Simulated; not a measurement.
ZrS2 (CdI2 type, space group No. 164), DFT-r²SCAN with PAW potentials, all energies at zero smearing, with the estimated change up to a 700 eV cutoff added, with one set of potentials and settings (totals compare only within such a set). Cell of 3 atoms (1 Zr, 2 S): -6012.073 eV.

| element | reference phase | E (eV/atom) |
|---|---|---|
| Zr | P6_3/mmc, 2 atoms in the cell | -4195.0547 |
| S | P2/c, 32 atoms in the cell | -905.8150 |

Formation energy per atom, worked out: (-6012.073 − 1×(-4195.0547) − 2×(-905.8150))/3 = -1.796 eV/atom (-173 kJ per mol of atoms), at 0 K, without zero-point energy or fitted corrections.

Measured, for comparison: ΔH_f (eV/atom) -1.96 [room temperature; 298 K; as given in Yubo Zhang, Daniil A. Kitchaev, Julia Yang et al., npj Computational Materials (2018), doi:10.1038/s41524-018-0065-z] against -1.80. The calculation is for a static lattice.

Space group P-3m1 (CdI2 type). Symmetry was held in the r²SCAN relaxation. The run is not spin-polarised. A crystal of weakly bound layers computed without a dispersion correction: the cell and the soft elastic constants depend strongly on that. The references are the lowest solids computed at this level, not always the standard phases.

Potentials: the earlier of the program's two PAW sets. The files were generated under PBE; for other functionals the program regenerates the frozen cores, and for LDA and PBEsol the local potential too.
